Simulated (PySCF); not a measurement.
**H2O2 (SMILES OO): BHLYP/def2-TZVPP**

What is the energy change on altering one bond length of H2O2 at BHLYP/def2-TZVPP? 

The results are computed with PySCF 2.14.0.

3 further runs of the same task are left out: 3 set aside as unsound or not needed.

**Experimental background.**

Hydrogen peroxide is a twisted chain in which a single O–O bond joins two hydroxyl groups turned out of a common plane. In the gas the O–O bond is 1.4518 ± 0.0006 Å long and the O–H bond 0.962 ± 0.001 Å, with an H–O–O angle of 100.0 ± 0.1° and a dihedral angle of 113.7 ± 0.2° [2]. These are equilibrium parameters, fitted to the rotational constants of HOOH, HOOD and DOOD after coupled-cluster corrections for vibration [2]. They can be compared directly with a computed minimum, though they are not wholly independent of theory.

The measured rotational constants describe the vibrating molecule. For the ground state of HOOH, A, B and C are 301730.35, 26168.41 and 25158.11 MHz, and for DOOD 165084.51, 23328.73 and 22018.50 MHz, all quoted from earlier work [2]. Vibrational averaging places them below the constants of the static equilibrium structure, so a calculation at the minimum should give larger ones.

The two hydroxyl groups can also tunnel through the trans barrier between mirror-image forms, which splits the ground state. In HOOD, studied by submillimetre and far-infrared spectroscopy in a flowing gas of mixed isotopologues at room temperature, the splitting is 173461.54 ± 0.02 MHz [2], or roughly 6 cm⁻¹. The fit includes interaction between the two sublevels and gives each its own constants: A, B and C are 212836.71, 24848.38 and 23397.99 MHz in the lower, and 212665.34, 24812.97 and 23447.92 MHz in the upper, with fit uncertainties below 0.1 MHz [2]. A static calculation has no such splitting; it appears only when the torsional motion is solved on the potential. It also depends strongly on isotope, and in HOOH is roughly twice as large.

The infrared bands belong to H₂O₂ in ices and are doubtful as frequencies of the free molecule. After electron-irradiated water ice had been warmed to 170 K and most of the water had sublimed, the residue showed the asymmetric bend at 1389 cm⁻¹, the symmetric bend at 1454 cm⁻¹ and their combination at 2848 cm⁻¹ [3]. In the crystalline water ice at 12 K the combination band lay at 2851 ± 2 cm⁻¹ and was about 45 cm⁻¹ wide [3]. Hydrogen bonding stiffens the bends, the asymmetric one most, and so puts them well above their gas-phase positions. H₂¹⁸O₂, formed at 10 K in an ice grown from acetylene, ¹⁸O₂ and hydrogen atoms, absorbed at 832 and 1384 cm⁻¹ in reflection–absorption spectra [1]; the lower band is probably the O–O stretch.

Sources

[1] "Formation of complex molecules in translucent clouds: Acetaldehyde, vinyl alcohol, ketene, and ethanol via nonenergetic processing of C2H2 ice" (2020, arXiv:2002.06971)
[2] "Accidental Interaction in the Torsional Spectrum of Singly Deuterated Hydrogen Peroxide HOOD" (2021, arXiv:2105.09186)
[3] "Formation of Hydrogen, Oxygen, and Hydrogen Peroxide in Electron Irradiated Crystalline Water Ice" (2005, arXiv:astro-ph/0511548)

The runs below aren't set against these values.

## (1) The molecule

The species is H2O2 (4 atoms), meant as a singlet with charge 0. SMILES: `OO`. Geometry: relaxed at PBE0-D4/def2-TZVP.

Bond lengths: O1–O2 1.426 Å, O1–H3 0.965 Å, O2–H4 0.965 Å. Angles: O1–O2–H4 101.1°, O2–O1–H3 101.1°.

## (2) A single-point energy at BHLYP/def2-TZVPP

Contents of calc.py:

```python
from pyscf import gto, dft

system = gto.M(
    atom='''
O     -0.919919    -1.098120     0.057826
O      0.091274     1.376477     0.390984
H      0.352245    -2.110824     0.883258
H      0.476400     1.832656    -1.332068
''',
    charge=0,
    basis='def2-tzvpp',
    max_memory=1860,
    unit='bohr',
    verbose=3,
)

myscf = dft.RKS(system)
myscf.xc = 'bhandhlyp'
myscf.conv_tol = 1e-10
myscf.grids.level = 5
myscf.kernel()
if not myscf.converged:
    myscf = myscf.newton().run(myscf.mo_coeff, myscf.mo_occ)

e_tot = myscf.e_tot
print(f'total energy: {e_tot:.8f} hartree')
```

Run with:

```bash
$ OMP_NUM_THREADS=1 python calc.py
```

The log of the run:

```text
converged SCF energy = -151.536242920474
total energy: -151.53624292 hartree
```

Wall time 6.3 s (1 thread of Arm Neoverse V2, shared host); peak memory 0.45 GiB.

## (3) The distorted shape, same level

Contents of start.xyz:

```xyz
4
H2O2
O     -1.025388    -0.152357    -0.318858
O     -0.490288     1.157143    -0.142558
H      0.186400    -1.117000     0.467400
H     -0.286488     1.398543    -1.054358
```

Contents of input.py:

```python
from pyscf import gto, dft

system = gto.M(
    atom='start.xyz',
    charge=0,
    verbose=3,
    spin=0,
    basis='def2-tzvpp',
    max_memory=1860,
)

ks = dft.RKS(system, xc='bhandhlyp')
ks.grids.level = 5
ks.conv_tol = 1e-10
ks.kernel()
if not ks.converged:
    ks = ks.newton().run(ks.mo_coeff, ks.mo_occ)

etot = ks.e_tot
print(f'total energy: {etot:.8f} hartree')
```

Run with:

```bash
$ OMP_NUM_THREADS=1 python input.py
```

The log of the run:

```text
converged SCF energy = -151.385629394151
total energy: -151.38562939 hartree
```

Wall time 8.1 s (1 thread of Arm Neoverse V2, shared host); peak memory 0.46 GiB.

## (4) Summary of results

At BHLYP/def2-TZVPP:

| quantity | value |
| --- | --- |
| first shape: total energy | -151.53624 Eh |
| first shape: dipole moment | 1.85 D |
| first shape: HOMO energy | -10.06 eV |
| first shape: LUMO energy | 1.54 eV |
| first shape: HOMO–LUMO gap | 11.60 eV |
| distorted shape: total energy | -151.38563 Eh |
| distorted shape: dipole moment | 1.91 D |
| distorted shape: HOMO energy | -9.41 eV |
| distorted shape: LUMO energy | -2.67 eV |
| distorted shape: HOMO–LUMO gap | 6.73 eV |
| energy change with the O1–H3 bond stretched from 0.965 to 1.737 Å | 4.098 eV |

**Reading.** With the O1–H3 bond stretched from 0.965 to 1.737 Å the energy rises by 4.10 eV (95 kcal/mol). The first shape isn't relaxed at this level, so the change isn't measured from a minimum. A restricted reference can't describe the breaking bond well at this length. Mulliken charges (distorted shape) run from -0.26 on O1 to +0.23 on H4; they depend strongly on the basis.
